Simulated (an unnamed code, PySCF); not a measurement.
Ladder of methods for the lattice constant a of zinc-blende GaP

Reference value: 5.439 Å (measured, static lattice: zero-point anharmonic expansion removed; as tabulated in Mejia-Rodriguez and Trickey (2018), arXiv:1807.09216).

### Question
Which of these levels comes closest to the reference?
A. r²SCAN+rVV10 (unnamed code)
B. CCSD(T) (PySCF)
C. PBEsol-D3(BJ) (unnamed code)
D. Hartree–Fock (unnamed code)

### Answer
A, r²SCAN+rVV10 (unnamed code)

| level (code) | value (Å) | error (%) |
|---|---|---|
| PBEsol-D3(BJ) (unnamed code) | 5.391 | -0.88 |
| r²SCAN+rVV10 (unnamed code) | 5.436 | -0.06 |
| Hartree–Fock (unnamed code) | 5.548 | +2.00 |
| CCSD(T) (PySCF) | 5.520 ± 0.02 | +1.49 |

Of the ranked levels r²SCAN+rVV10 (-0.06 %) comes nearest. Farthest off among them: Hartree–Fock (+2.00 %). Within 1 %: PBEsol-D3(BJ), r²SCAN+rVV10.

A ± on a computed value is a rough bar: the spread of its extrapolation, a floor set from checks against published values, or a statistical error. The CCSD(T) run leaves the Ga 3d shell out of the correlation and is extrapolated from small k meshes; its bar doesn't cover frozen-core and pseudopotential errors, so its miss isn't that of the level alone. Cutoffs and k meshes differ between the levels. The unnamed code's density-functional and Hartree–Fock values are scalar-relativistic unless marked +SOC, with PAW data made under PBE.

Differences are worked out from the printed values.
